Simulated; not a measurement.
# CHPSi (triplet): trial inputs and their diagnosis, part 2 of 2

Gaussian basis; the settings change from run to run. The steps go on from the part before.

## 4. Attempt 3

Input file in.yaml:

```yaml
crystal:
  periodic: [false, false, false]
  atoms:
    - {symbol: C, position_ang: [0.000000, -0.166704, 4.514873]}
    - {symbol: Si, position_ang: [0.000000, 0.209793, 1.187898]}
    - {symbol: P, position_ang: [0.000000, -0.206238, -2.730329]}
    - {symbol: H, position_ang: [0.000000, 2.478432, -2.997102]}
basis:
  gaussian: {orbitals: cc-pVDZ}
magnetization: {spin_polarized: false, initial_magnetization: 2}
correlation: {method: bccd, electrons: outside_noble_gas}
scf: {lower_state_search: off}
output: {forces: true}
```

On the command line:

```console
$ dft run in.yaml --threads 1 --pin off --events-out ev --progress --plain --max-ram 2393MiB
```

Log:

```text
Functional definition: HF
  name "HF"
  cite "Fock, Z. Phys. 61, 126 (1930) doi:10.1007/BF01340294"
  parent pbe
  exchange = exact_x
  correlation = 0
these checks for a lower state are left out or cut short: starts, cluster_reference, orbital_swaps, neighbouring_geometries, increment
559 factors; integrals over basis functions are off by at most 3.8e-4 eV
mean field evaluation 1: about -18131.1348 eV, gradient 4.3e1 eV
mean field evaluation 2: about -18131.1439 eV, gradient 4.3e1 eV
mean field evaluation 4: about -18015.4205 eV, gradient 1.2e2 eV
mean field evaluation 8: about -18155.2041 eV, gradient 2.7e1 eV
mean field evaluation 16: about -18161.7729 eV, gradient 2.1e-1 eV
mean field evaluation 32: about -18162.1884 eV, gradient 1.9e0 eV
mean field evaluation 64: about -18162.3956 eV, gradient 6.1e0 eV
mean field -18162.74515000 eV, -667.4685731117 hartree, gradient 4.1e-9 eV, S^2 2.000000; 2 other end points of the search recorded, 0 dependent functions left out
11 core orbitals not correlated: weight in the atoms' cores, before any rotation towards them, 1.000 or more for the frozen orbitals, at most 0.000 for the correlated occupied ones
reference -18162.74515000 eV, -667.4685731117 hartree; 8, 6 occupied and 36, 38 virtual orbitals, 559 factors
second order -7.68809537 eV of doubles, -0.07968086 eV of singles
cycle   1  -8.73127498 eV  change    -1.7e0 eV  update   2.1e-1
cycle   2  -9.53647716 eV  change   -8.1e-1 eV  update   1.3e-1
cycle   3  -9.89665829 eV  change   -3.6e-1 eV  update   1.1e-1
cycle   4  -10.19864876 eV  change   -3.0e-1 eV  update   9.1e-2
cycle   5  -10.36396319 eV  change   -1.7e-1 eV  update   9.3e-2
cycle   6  -10.55851300 eV  change   -1.9e-1 eV  update   9.3e-2
cycle   7  -10.66853522 eV  change   -1.1e-1 eV  update   9.8e-2
cycle   8  -10.83592195 eV  change   -1.7e-1 eV  update   1.0e-1
cycle   9  -10.91048339 eV  change   -7.5e-2 eV  update   1.0e-1
cycle  10  -11.06166030 eV  change   -1.5e-1 eV  update   1.1e-1
cycle  11  -11.09593519 eV  change   -3.4e-2 eV  update   9.9e-2
cycle  12  -11.22570617 eV  change   -1.3e-1 eV  update   1.0e-1
cycle  13  -11.23495419 eV  change   -9.2e-3 eV  update   8.7e-2
cycle  14  -11.33965089 eV  change   -1.0e-1 eV  update   8.8e-2
cycle  15  -11.34482657 eV  change   -5.2e-3 eV  update   7.4e-2
cycle  16  -11.42080973 eV  change   -7.6e-2 eV  update   7.4e-2
cycle  17  -11.43078563 eV  change   -1.0e-2 eV  update   6.3e-2
cycle  18  -11.48042456 eV  change   -5.0e-2 eV  update   6.2e-2
cycle  19  -11.49399539 eV  change   -1.4e-2 eV  update   5.4e-2
cycle  20  -11.52464387 eV  change   -3.1e-2 eV  update   5.2e-2
cycle  21  -11.56185365 eV  change   -3.7e-2 eV  update   4.6e-2
cycle  22  -11.66200434 eV  change   -1.0e-1 eV  update   4.1e-2
cycle  23  -11.66721928 eV  change   -5.2e-3 eV  update   2.6e-2
cycle  24  -11.59195653 eV  change    7.5e-2 eV  update   2.8e-2
cycle  25  -11.61407905 eV  change   -2.2e-2 eV  update   1.1e-2
cycle  26  -11.59314251 eV  change    2.1e-2 eV  update   1.0e-2
cycle  27  -11.58988055 eV  change    3.3e-3 eV  update   6.8e-3
cycle  28  -11.60257483 eV  change   -1.3e-2 eV  update   8.1e-3
cycle  29  -11.61138918 eV  change   -8.8e-3 eV  update   4.0e-3
cycle  30  -11.61249165 eV  change   -1.1e-3 eV  update   2.4e-3
cycle  31  -11.61268648 eV  change   -1.9e-4 eV  update   2.1e-3
cycle  32  -11.61352358 eV  change   -8.4e-4 eV  update   1.8e-3
cycle  33  -11.61478675 eV  change   -1.3e-3 eV  update   1.6e-3
cycle  34  -11.61525151 eV  change   -4.6e-4 eV  update   1.4e-3
cycle  35  -11.61610569 eV  change   -8.5e-4 eV  update   1.3e-3
cycle  36  -11.61720085 eV  change   -1.1e-3 eV  update   1.1e-3
cycle  37  -11.61789161 eV  change   -6.9e-4 eV  update   9.8e-4
cycle  38  -11.61824230 eV  change   -3.5e-4 eV  update   8.9e-4
cycle  39  -11.61801540 eV  change    2.3e-4 eV  update   8.1e-4
cycle  40  -11.61708594 eV  change    9.3e-4 eV  update   7.1e-4
cycle  41  -11.61698868 eV  change    9.7e-5 eV  update   4.5e-4
cycle  42  -11.61662444 eV  change    3.6e-4 eV  update   3.7e-4
cycle  43  -11.61648661 eV  change    1.4e-4 eV  update   3.1e-4
cycle  44  -11.61619069 eV  change    3.0e-4 eV  update   2.4e-4
cycle  45  -11.61593224 eV  change    2.6e-4 eV  update   1.8e-4
cycle  46  -11.61581600 eV  change    1.2e-4 eV  update   1.3e-4
cycle  47  -11.61571999 eV  change    9.6e-5 eV  update   1.1e-4
cycle  48  -11.61566405 eV  change    5.6e-5 eV  update   9.3e-5
cycle  49  -11.61564908 eV  change    1.5e-5 eV  update   7.8e-5
cycle  50  -11.61564106 eV  change    8.0e-6 eV  update   6.6e-5
cycle  51  -11.61565854 eV  change   -1.7e-5 eV  update   6.0e-5
cycle  52  -11.61567882 eV  change   -2.0e-5 eV  update   5.2e-5
cycle  53  -11.61568660 eV  change   -7.8e-6 eV  update   4.4e-5
cycle  54  -11.61569874 eV  change   -1.2e-5 eV  update   3.9e-5
cycle  55  -11.61570663 eV  change   -7.9e-6 eV  update   3.6e-5
cycle  56  -11.61571392 eV  change   -7.3e-6 eV  update   3.4e-5
cycle  57  -11.61571766 eV  change   -3.7e-6 eV  update   3.3e-5
cycle  58  -11.61571461 eV  change    3.1e-6 eV  update   3.4e-5
cycle  59  -11.61571266 eV  change    2.0e-6 eV  update   3.3e-5
cycle  60  -11.61571217 eV  change    4.9e-7 eV  update   3.2e-5
cycle  61  -11.61571339 eV  change   -1.2e-6 eV  update   3.1e-5
cycle  62  -11.61571528 eV  change   -1.9e-6 eV  update   3.0e-5
cycle  63  -11.61571660 eV  change   -1.3e-6 eV  update   2.9e-5
cycle  64  -11.61571981 eV  change   -3.2e-6 eV  update   2.8e-5
cycle  65  -11.61572448 eV  change   -4.7e-6 eV  update   2.8e-5
cycle  66  -11.61572910 eV  change   -4.6e-6 eV  update   2.7e-5
cycle  67  -11.61573281 eV  change   -3.7e-6 eV  update   2.7e-5
cycle  68  -11.61573547 eV  change   -2.7e-6 eV  update   2.6e-5
cycle  69  -11.61573750 eV  change   -2.0e-6 eV  update   2.6e-5
cycle  70  -11.61573861 eV  change   -1.1e-6 eV  update   2.6e-5
cycle  71  -11.61573933 eV  change   -7.2e-7 eV  update   2.6e-5
cycle  72  -11.61574003 eV  change   -7.0e-7 eV  update   2.6e-5
cycle  73  -11.61574013 eV  change   -1.1e-7 eV  update   2.6e-5
cycle  74  -11.61574006 eV  change    7.0e-8 eV  update   2.6e-5
cycle  75  -11.61573987 eV  change    1.9e-7 eV  update   2.6e-5
cycle  76  -11.61573931 eV  change    5.6e-7 eV  update   2.6e-5
cycle  77  -11.61573860 eV  change    7.1e-7 eV  update   2.5e-5
cycle  78  -11.61573803 eV  change    5.7e-7 eV  update   2.5e-5
cycle  79  -11.61573814 eV  change   -1.1e-7 eV  update   2.5e-5
cycle  80  -11.61573812 eV  change    2.0e-8 eV  update   2.5e-5
cycle  81  -11.61573819 eV  change   -6.9e-8 eV  update   2.5e-5
cycle  82  -11.61573833 eV  change   -1.4e-7 eV  update   2.5e-5
cycle  83  -11.61573814 eV  change    1.9e-7 eV  update   2.5e-5
cycle  84  -11.61573758 eV  change    5.5e-7 eV  update   2.5e-5
cycle  85  -11.61573756 eV  change    2.2e-8 eV  update   2.5e-5
cycle  86  -11.61573744 eV  change    1.2e-7 eV  update   2.5e-5
cycle  87  -11.61573683 eV  change    6.1e-7 eV  update   2.5e-5
cycle  88  -11.61573647 eV  change    3.6e-7 eV  update   2.5e-5
cycle  89  -11.61573634 eV  change    1.3e-7 eV  update   2.5e-5
cycle  90  -11.61573581 eV  change    5.3e-7 eV  update   2.5e-5
cycle  91  -11.61573451 eV  change    1.3e-6 eV  update   2.5e-5
cycle  92  -11.61573231 eV  change    2.2e-6 eV  update   2.5e-5
cycle  93  -11.61573074 eV  change    1.6e-6 eV  update   2.5e-5
cycle  94  -11.61573065 eV  change    9.2e-8 eV  update   2.5e-5
cycle  95  -11.61573027 eV  change    3.8e-7 eV  update   2.5e-5
cycle  96  -11.61573033 eV  change   -6.6e-8 eV  update   2.5e-5
cycle  97  -11.61573081 eV  change   -4.8e-7 eV  update   2.5e-5
cycle  98  -11.61573129 eV  change   -4.8e-7 eV  update   2.5e-5
cycle  99  -11.61573219 eV  change   -9.0e-7 eV  update   2.5e-5
cycle 100  -11.61573281 eV  change   -6.2e-7 eV  update   2.5e-5
cycle 101  -11.61573228 eV  change    5.3e-7 eV  update   2.5e-5
cycle 102  -11.61573133 eV  change    9.5e-7 eV  update   2.5e-5
cycle 103  -11.61573014 eV  change    1.2e-6 eV  update   2.5e-5
cycle 104  -11.61572950 eV  change    6.4e-7 eV  update   2.5e-5
cycle 105  -11.61572646 eV  change    3.0e-6 eV  update   2.5e-5
cycle 106  -11.61572542 eV  change    1.0e-6 eV  update   2.5e-5
cycle 107  -11.61572601 eV  change   -5.9e-7 eV  update   2.5e-5
cycle 108  -11.61572598 eV  change    2.7e-8 eV  update   2.5e-5
cycle 109  -11.61572657 eV  change   -5.8e-7 eV  update   2.5e-5
cycle 110  -11.61572669 eV  change   -1.3e-7 eV  update   2.5e-5
cycle 111  -11.61572664 eV  change    5.4e-8 eV  update   2.5e-5
cycle 112  -11.61573016 eV  change   -3.5e-6 eV  update   2.5e-5
cycle 113  -11.61574203 eV  change   -1.2e-5 eV  update   2.5e-5
cycle 114  -11.61574785 eV  change   -5.8e-6 eV  update   2.5e-5
cycle 115  -11.61576376 eV  change   -1.6e-5 eV  update   2.5e-5
cycle 116  -11.61575815 eV  change    5.6e-6 eV  update   2.5e-5
cycle 117  -11.61578269 eV  change   -2.5e-5 eV  update   2.5e-5
cycle 118  -11.61580151 eV  change   -1.9e-5 eV  update   2.5e-5
cycle 119  -11.61581413 eV  change   -1.3e-5 eV  update   2.5e-5
cycle 120  -11.61577448 eV  change    4.0e-5 eV  update   2.5e-5
cycle 121  -11.61589706 eV  change   -1.2e-4 eV  update   2.4e-5
cycle 122  -11.61579926 eV  change    9.8e-5 eV  update   2.9e-5
cycle 123  -11.61592454 eV  change   -1.3e-4 eV  update   2.5e-5
cycle 124  -11.61594248 eV  change   -1.8e-5 eV  update   3.1e-5
cycle 125  -11.61593680 eV  change    5.7e-6 eV  update   3.2e-5
cycle 126  -11.61572443 eV  change    2.1e-4 eV  update   3.2e-5
cycle 127  -11.61575442 eV  change   -3.0e-5 eV  update   2.4e-5
cycle 128  -11.61573297 eV  change    2.1e-5 eV  update   2.4e-5
cycle 129  -11.61572273 eV  change    1.0e-5 eV  update   2.3e-5
cycle 130  -11.61572847 eV  change   -5.7e-6 eV  update   2.3e-5
cycle 131  -11.61573839 eV  change   -9.9e-6 eV  update   2.3e-5
cycle 132  -11.61574024 eV  change   -1.8e-6 eV  update   2.3e-5
cycle 133  -11.61573932 eV  change    9.1e-7 eV  update   2.3e-5
cycle 134  -11.61573696 eV  change    2.4e-6 eV  update   2.3e-5
cycle 135  -11.61574599 eV  change   -9.0e-6 eV  update   2.3e-5
cycle 136  -11.61574434 eV  change    1.7e-6 eV  update   2.3e-5
cycle 137  -11.61574087 eV  change    3.5e-6 eV  update   2.3e-5
cycle 138  -11.61573718 eV  change    3.7e-6 eV  update   2.3e-5
cycle 139  -11.61573768 eV  change   -5.0e-7 eV  update   2.3e-5
cycle 140  -11.61574050 eV  change   -2.8e-6 eV  update   2.3e-5
cycle 141  -11.61574665 eV  change   -6.2e-6 eV  update   2.3e-5
cycle 142  -11.61573983 eV  change    6.8e-6 eV  update   2.3e-5
cycle 143  -11.61574292 eV  change   -3.1e-6 eV  update   2.3e-5
cycle 144  -11.61574570 eV  change   -2.8e-6 eV  update   2.3e-5
cycle 145  -11.61574408 eV  change    1.6e-6 eV  update   2.3e-5
cycle 146  -11.61574339 eV  change    6.9e-7 eV  update   2.3e-5
cycle 147  -11.61574432 eV  change   -9.3e-7 eV  update   2.3e-5
cycle 148  -11.61574419 eV  change    1.3e-7 eV  update   2.3e-5
cycle 149  -11.61574554 eV  change   -1.3e-6 eV  update   2.3e-5
cycle 150  -11.61575546 eV  change   -9.9e-6 eV  update   2.3e-5
cycle 151  -11.61575477 eV  change    6.9e-7 eV  update   2.3e-5
cycle 152  -11.61575548 eV  change   -7.1e-7 eV  update   2.3e-5
cycle 153  -11.61575417 eV  change    1.3e-6 eV  update   2.3e-5
cycle 154  -11.61575851 eV  change   -4.3e-6 eV  update   2.3e-5
cycle 155  -11.61574717 eV  change    1.1e-5 eV  update   2.3e-5
cycle 156  -11.61574881 eV  change   -1.6e-6 eV  update   2.3e-5
cycle 157  -11.61574992 eV  change   -1.1e-6 eV  update   2.3e-5
cycle 158  -11.61574654 eV  change    3.4e-6 eV  update   2.3e-5
cycle 159  -11.61574474 eV  change    1.8e-6 eV  update   2.3e-5
cycle 160  -11.61574692 eV  change   -2.2e-6 eV  update   2.3e-5
cycle 161  -11.61574655 eV  change    3.7e-7 eV  update   2.3e-5
cycle 162  -11.61575169 eV  change   -5.1e-6 eV  update   2.3e-5
cycle 163  -11.61577172 eV  change   -2.0e-5 eV  update   2.3e-5
cycle 164  -11.61577893 eV  change   -7.2e-6 eV  update   2.3e-5
cycle 165  -11.61575129 eV  change    2.8e-5 eV  update   2.3e-5
cycle 166  -11.61575175 eV  change   -4.6e-7 eV  update   2.3e-5
cycle 167  -11.61575278 eV  change   -1.0e-6 eV  update   2.3e-5
cycle 168  -11.61575187 eV  change    9.1e-7 eV  update   2.3e-5
cycle 169  -11.61583474 eV  change   -8.3e-5 eV  update   2.3e-5
cycle 170  -11.61575243 eV  change    8.2e-5 eV  update   2.5e-5
cycle 171  -11.61611393 eV  change   -3.6e-4 eV  update   2.2e-5
cycle 172  -11.61624152 eV  change   -1.3e-4 eV  update   4.5e-5
cycle 173  -11.61599324 eV  change    2.5e-4 eV  update   5.6e-5
cycle 174  -11.61591704 eV  change    7.6e-5 eV  update   3.4e-5
cycle 175  -11.61590582 eV  change    1.1e-5 eV  update   2.9e-5
cycle 176  -11.61580933 eV  change    9.6e-5 eV  update   2.8e-5
cycle 177  -11.61587469 eV  change   -6.5e-5 eV  update   2.3e-5
cycle 178  -11.61579224 eV  change    8.2e-5 eV  update   2.7e-5
cycle 179  -11.61576664 eV  change    2.6e-5 eV  update   2.3e-5
cycle 180  -11.61577360 eV  change   -7.0e-6 eV  update   2.2e-5
cycle 181  -11.61576642 eV  change    7.2e-6 eV  update   2.2e-5
cycle 182  -11.61574139 eV  change    2.5e-5 eV  update   2.2e-5
cycle 183  -11.61575068 eV  change   -9.3e-6 eV  update   2.1e-5
cycle 184  -11.61573745 eV  change    1.3e-5 eV  update   2.2e-5
cycle 185  -11.61572427 eV  change    1.3e-5 eV  update   2.1e-5
cycle 186  -11.61572156 eV  change    2.7e-6 eV  update   2.1e-5
cycle 187  -11.61574791 eV  change   -2.6e-5 eV  update   2.1e-5
cycle 188  -11.61574700 eV  change    9.1e-7 eV  update   2.1e-5
cycle 189  -11.61573077 eV  change    1.6e-5 eV  update   2.1e-5
cycle 190  -11.61573229 eV  change   -1.5e-6 eV  update   2.1e-5
cycle 191  -11.61573245 eV  change   -1.6e-7 eV  update   2.1e-5
cycle 192  -11.61573484 eV  change   -2.4e-6 eV  update   2.1e-5
cycle 193  -11.61573236 eV  change    2.5e-6 eV  update   2.1e-5
cycle 194  -11.61573380 eV  change   -1.4e-6 eV  update   2.1e-5
cycle 195  -11.61573352 eV  change    2.7e-7 eV  update   2.1e-5
cycle 196  -11.61573516 eV  change   -1.6e-6 eV  update   2.1e-5
cycle 197  -11.61573438 eV  change    7.8e-7 eV  update   2.1e-5
cycle 198  -11.61573507 eV  change   -7.0e-7 eV  update   2.1e-5
cycle 199  -11.61573465 eV  change    4.2e-7 eV  update   2.1e-5
cycle 200  -11.61573548 eV  change   -8.3e-7 eV  update   2.1e-5
cycle 201  -11.61573587 eV  change   -3.9e-7 eV  update   2.1e-5
cycle 202  -11.61573454 eV  change    1.3e-6 eV  update   2.1e-5
cycle 203  -11.61572670 eV  change    7.8e-6 eV  update   2.1e-5
cycle 204  -11.61572244 eV  change    4.3e-6 eV  update   2.1e-5
cycle 205  -11.61572213 eV  change    3.1e-7 eV  update   2.1e-5
cycle 206  -11.61572135 eV  change    7.8e-7 eV  update   2.1e-5
cycle 207  -11.61572089 eV  change    4.6e-7 eV  update   2.1e-5
cycle 208  -11.61572223 eV  change   -1.3e-6 eV  update   2.1e-5
cycle 209  -11.61572415 eV  change   -1.9e-6 eV  update   2.1e-5
cycle 210  -11.61572468 eV  change   -5.3e-7 eV  update   2.1e-5
cycle 211  -11.61572536 eV  change   -6.8e-7 eV  update   2.1e-5
cycle 212  -11.61573579 eV  change   -1.0e-5 eV  update   2.1e-5
cycle 213  -11.61573851 eV  change   -2.7e-6 eV  update   2.1e-5
cycle 214  -11.61572878 eV  change    9.7e-6 eV  update   2.1e-5
cycle 215  -11.61573742 eV  change   -8.6e-6 eV  update   2.1e-5
cycle 216  -11.61574561 eV  change   -8.2e-6 eV  update   2.1e-5
cycle 217  -11.61574562 eV  change   -1.1e-8 eV  update   2.1e-5
cycle 218  -11.61573669 eV  change    8.9e-6 eV  update   2.1e-5
cycle 219  -11.61572538 eV  change    1.1e-5 eV  update   2.1e-5
cycle 220  -11.61572366 eV  change    1.7e-6 eV  update   2.1e-5
cycle 221  -11.61572460 eV  change   -9.4e-7 eV  update   2.1e-5
cycle 222  -11.61572661 eV  change   -2.0e-6 eV  update   2.1e-5
cycle 223  -11.61572633 eV  change    2.8e-7 eV  update   2.1e-5
cycle 224  -11.61572379 eV  change    2.5e-6 eV  update   2.1e-5
cycle 225  -11.61572681 eV  change   -3.0e-6 eV  update   2.1e-5
cycle 226  -11.61572743 eV  change   -6.2e-7 eV  update   2.1e-5
cycle 227  -11.61572937 eV  change   -1.9e-6 eV  update   2.1e-5
cycle 228  -11.61572949 eV  change   -1.2e-7 eV  update   2.1e-5
cycle 229  -11.61572817 eV  change    1.3e-6 eV  update   2.1e-5
cycle 230  -11.61573087 eV  change   -2.7e-6 eV  update   2.1e-5
cycle 231  -11.61573407 eV  change   -3.2e-6 eV  update   2.1e-5
cycle 232  -11.61573349 eV  change    5.8e-7 eV  update   2.1e-5
cycle 233  -11.61572995 eV  change    3.5e-6 eV  update   2.1e-5
cycle 234  -11.61572910 eV  change    8.5e-7 eV  update   2.1e-5
cycle 235  -11.61573004 eV  change   -9.3e-7 eV  update   2.1e-5
cycle 236  -11.61572544 eV  change    4.6e-6 eV  update   2.1e-5
cycle 237  -11.61572486 eV  change    5.8e-7 eV  update   2.1e-5
cycle 238  -11.61572426 eV  change    6.0e-7 eV  update   2.1e-5
cycle 239  -11.61572428 eV  change   -2.1e-8 eV  update   2.1e-5
cycle 240  -11.61572422 eV  change    6.9e-8 eV  update   2.1e-5
cycle 241  -11.61572425 eV  change   -3.0e-8 eV  update   2.1e-5
cycle 242  -11.61572469 eV  change   -4.5e-7 eV  update   2.1e-5
cycle 243  -11.61572917 eV  change   -4.5e-6 eV  update   2.1e-5
cycle 244  -11.61572899 eV  change    1.8e-7 eV  update   2.1e-5
cycle 245  -11.61573277 eV  change   -3.8e-6 eV  update   2.1e-5
cycle 246  -11.61573185 eV  change    9.2e-7 eV  update   2.1e-5
cycle 247  -11.61573729 eV  change   -5.4e-6 eV  update   2.1e-5
cycle 248  -11.61573762 eV  change   -3.3e-7 eV  update   2.1e-5
cycle 249  -11.61573854 eV  change   -9.1e-7 eV  update   2.1e-5
cycle 250  -11.61573517 eV  change    3.4e-6 eV  update   2.1e-5
cycle 251  -11.61578417 eV  change   -4.9e-5 eV  update   2.1e-5
cycle 252  -11.61578506 eV  change   -8.9e-7 eV  update   2.2e-5
cycle 253  -11.61573804 eV  change    4.7e-5 eV  update   2.2e-5
cycle 254  -11.61573402 eV  change    4.0e-6 eV  update   2.1e-5
cycle 255  -11.61571860 eV  change    1.5e-5 eV  update   2.1e-5
cycle 256  -11.61572027 eV  change   -1.7e-6 eV  update   2.0e-5
cycle 257  -11.61571562 eV  change    4.6e-6 eV  update   2.0e-5
cycle 258  -11.61571598 eV  change   -3.6e-7 eV  update   2.0e-5
cycle 259  -11.61572245 eV  change   -6.5e-6 eV  update   2.0e-5
cycle 260  -11.61571612 eV  change    6.3e-6 eV  update   2.0e-5
cycle 261  -11.61571332 eV  change    2.8e-6 eV  update   2.0e-5
cycle 262  -11.61571881 eV  change   -5.5e-6 eV  update   2.0e-5
cycle 263  -11.61571925 eV  change   -4.3e-7 eV  update   2.0e-5
cycle 264  -11.61572133 eV  change   -2.1e-6 eV  update   2.0e-5
cycle 265  -11.61571809 eV  change    3.2e-6 eV  update   2.0e-5
cycle 266  -11.61571722 eV  change    8.8e-7 eV  update   2.0e-5
cycle 267  -11.61571133 eV  change    5.9e-6 eV  update   2.0e-5
cycle 268  -11.61571231 eV  change   -9.9e-7 eV  update   2.0e-5
cycle 269  -11.61571144 eV  change    8.8e-7 eV  update   2.0e-5
cycle 270  -11.61571077 eV  change    6.6e-7 eV  update   2.0e-5
cycle 271  -11.61571046 eV  change    3.1e-7 eV  update   2.0e-5
cycle 272  -11.61571011 eV  change    3.5e-7 eV  update   2.0e-5
cycle 273  -11.61571064 eV  change   -5.3e-7 eV  update   2.0e-5
cycle 274  -11.61571537 eV  change   -4.7e-6 eV  update   2.0e-5
cycle 275  -11.61571309 eV  change    2.3e-6 eV  update   2.0e-5
cycle 276  -11.61571379 eV  change   -7.0e-7 eV  update   2.0e-5
cycle 277  -11.61571576 eV  change   -2.0e-6 eV  update   2.0e-5
cycle 278  -11.61571477 eV  change    9.9e-7 eV  update   2.0e-5
cycle 279  -11.61571513 eV  change   -3.7e-7 eV  update   2.0e-5
cycle 280  -11.61571476 eV  change    3.7e-7 eV  update   2.0e-5
cycle 281  -11.61571384 eV  change    9.2e-7 eV  update   2.0e-5
cycle 282  -11.61571364 eV  change    2.0e-7 eV  update   2.0e-5
cycle 283  -11.61571501 eV  change   -1.4e-6 eV  update   2.0e-5
cycle 284  -11.61572173 eV  change   -6.7e-6 eV  update   2.0e-5
cycle 285  -11.61571414 eV  change    7.6e-6 eV  update   2.0e-5
cycle 286  -11.61572042 eV  change   -6.3e-6 eV  update   2.0e-5
cycle 287  -11.61571846 eV  change    2.0e-6 eV  update   2.0e-5
cycle 288  -11.61571838 eV  change    8.1e-8 eV  update   2.0e-5
cycle 289  -11.61572178 eV  change   -3.4e-6 eV  update   2.0e-5
cycle 290  -11.61573089 eV  change   -9.1e-6 eV  update   2.0e-5
cycle 291  -11.61572672 eV  change    4.2e-6 eV  update   2.0e-5
cycle 292  -11.61572749 eV  change   -7.6e-7 eV  update   2.0e-5
cycle 293  -11.61572745 eV  change    3.8e-8 eV  update   2.0e-5
cycle 294  -11.61571188 eV  change    1.6e-5 eV  update   2.0e-5
cycle 295  -11.61572494 eV  change   -1.3e-5 eV  update   2.0e-5
cycle 296  -11.61572038 eV  change    4.6e-6 eV  update   2.0e-5
cycle 297  -11.61573118 eV  change   -1.1e-5 eV  update   2.0e-5
cycle 298  -11.61573392 eV  change   -2.7e-6 eV  update   2.0e-5
cycle 299  -11.61573165 eV  change    2.3e-6 eV  update   2.0e-5
Error: not converged in 300 cycles: update norm 2.005e-5, energy change 4.841e-8 eV, smallest ratio of the change in the update to the step in singles and doubles: 3.7e-4
```

It took 48 s on 1 thread of Arm Neoverse V1, shared host.

**Diagnosis.** The run did not converge. The coordinates are scaled by the bohr-ångström factor. The shortest distance is 2.70 Å, against 1.43 Å in the geometry of step 1. Cure: restore the coordinates in ångström.

## 5. How the runs ended

This closing draws on all 2 parts.

| attempt | level | ended | cause | time |
| --- | --- | --- | --- | --- |
| 1 | CASSCF(4,4)/cc-pVDZ | stopped by an error | the symmetry label isn't among those of the (sub)group in which the program labels its orbitals | 4.7 s |
| 2 | MRCISD+Q(4,4)/cc-pVDZ | refused | the active space is defined twice | 0.03 s |
| 3 | BCCD on ROHF/cc-pVDZ | not converged | the coordinates are scaled by the bohr-ångström factor | 48 s |

1 stopped by an error, 1 refused, 1 not converged.
